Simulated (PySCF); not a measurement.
# C3H8 (propane): revPBE/def2-SVP

Aim: the energy of C3H8 (propane). The job is set up through a Python script.

Program for the calculation: PySCF 2.14.0.

1 further run of the same task is left out (set aside as unsound or not needed).

**What was measured.**

From NIST CCCBDB, for the gas: dipole moment 0.08 D.

How close the calculation comes is told below.

## (1) The molecule

The species is C3H8 (11 atoms), meant as a singlet with charge 0. SMILES: `CCC`. The shape is that of a PBE0-D4/def2-TZVP optimisation.

Bond lengths: C1–C2 1.519 Å, C2–C3 1.519 Å, C1–H4 1.094 Å, C1–H5 1.094 Å, C1–H6 1.093 Å, C2–H7 1.095 Å, C2–H8 1.095 Å, C3–H9 1.093 Å, C3–H10 1.094 Å, C3–H11 1.094 Å. Some angles: C1–C2–C3 112.7°, C1–C2–H7 109.5°, C1–C2–H8 109.5°, C3–C2–H7 109.5°, C3–C2–H8 109.5°, C2–C1–H4 111.1°, C2–C1–H5 111.1°, C2–C1–H6 111.7°, C2–C3–H9 111.7°, C2–C3–H10 111.0°.

## (2) The energy at revPBE/def2-SVP

calc.py

```python
from pyscf import gto, dft

mol = gto.Mole()
mol.atom = '''
C     -0.832500     0.724300    -0.658500
C     -0.124000     0.185100     0.572600
C      0.924300    -0.861400     0.234500
H     -1.340400    -0.077400    -1.202300
H     -0.122300     1.189000    -1.348600
H     -1.581700     1.475200    -0.396800
H      0.347000     1.012100     1.114700
H     -0.861000    -0.244700     1.259400
H      1.423000    -1.237800     1.130800
H      1.692700    -0.448800    -0.425700
H      0.475000    -1.715700    -0.280200
'''
mol.charge = 0
mol.basis = 'def2-svp'
mol.max_memory = 1860
mol.verbose = 4
mol.build()

ks = dft.RKS(mol)
ks.xc = 'revpbe'
ks.grids.level = 5
ks.conv_tol = 1e-10
ks.kernel()
if not ks.converged:
    ks = ks.newton().run(ks.mo_coeff, ks.mo_occ)

e_tot = ks.e_tot
print('Final energy', e_tot)
```

Command:

```bash
OMP_NUM_THREADS=1 python calc.py
```

Output:

```text
PySCF version 2.14.0

[... 79 lines left out ...]
converged SCF energy = -119.011255484163
Final energy -119.01125548416303
```

Wall time 25 s (1 thread of Intel Xeon at 2.70GHz, shared host); peak memory 0.41 GiB.

## (3) Summary of results

At revPBE/def2-SVP:

```
     quantity          value
 total energy  -119.01126 Eh
dipole moment         0.06 D
  HOMO energy       -7.62 eV
  LUMO energy        1.18 eV
HOMO–LUMO gap        8.80 eV
```

What this shows: Experiment gives 0.08 D for the dipole moment (NIST CCCBDB), so the computed value is 0.02 D (28 %) too low.
